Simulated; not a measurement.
A calculation on zinc-blende BAs returned lattice constant a 4.764 Å, bulk modulus 139 GPa, cohesive energy 4.96 eV/atom.

For reference: lattice constant a 4.777 Å (measured, room temperature, not corrected to a static lattice; as tabulated in Lucero et al. (2012), arXiv:1111.4515); bulk modulus 142 GPa (measured, temperature not stated, not corrected to a static lattice; as tabulated in PMC11618452 (zinc blende boron arsenide), quoting Tian et al.).

Which level of theory produced these numbers?
A. PBE0
B. rVV10
C. PBE-D3(BJ)
D. PBEsol-D3(BJ)

C, PBE-D3(BJ)

The others give: PBE0 4.770 Å, 147 GPa, 4.60 eV/atom; PBEsol-D3(BJ) 4.731 Å, 147 GPa, 5.36 eV/atom; rVV10 4.835 Å, 127 GPa, 4.73 eV/atom.

Unless a cell is named, each level is at its own relaxed cell (PBE-D3(BJ) 13.52, PBE0 13.57, PBEsol-D3(BJ) 13.23, rVV10 14.13 Å³/atom).

The program's density-functional and Hartree–Fock values are scalar-relativistic unless marked +SOC, with PAW data made under PBE.
